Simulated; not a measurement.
bcc Mo, work function of the (211) face

Reference value: 4.36 eV (measured, temperature not stated; as tabulated in Tran et al. (2019), arXiv:1902.07811).

```
level (code)     value (eV)  difference (eV)
---------------  ----------  ---------------
LDA           4.40           +0.040
PBE           4.09            -0.27
PBEsol        4.19            -0.17
r²SCAN        4.09            -0.27
```

Once the reference is moved by up to 0.10 eV (a margin picked here for doubts on the reference and the settings, and for temperature and zero-point motion) and values within 0.033 eV count as equal, the nearest can be LDA (+0.040 eV) or PBEsol (-0.17 eV).

Computed faces are unreconstructed. Each level is taken at its own relaxed cell. The program's density-functional and Hartree–Fock values are scalar-relativistic unless marked +SOC, with PAW data made under PBE.

Differences are worked out from the printed values.

The program is an electronic-structure code.
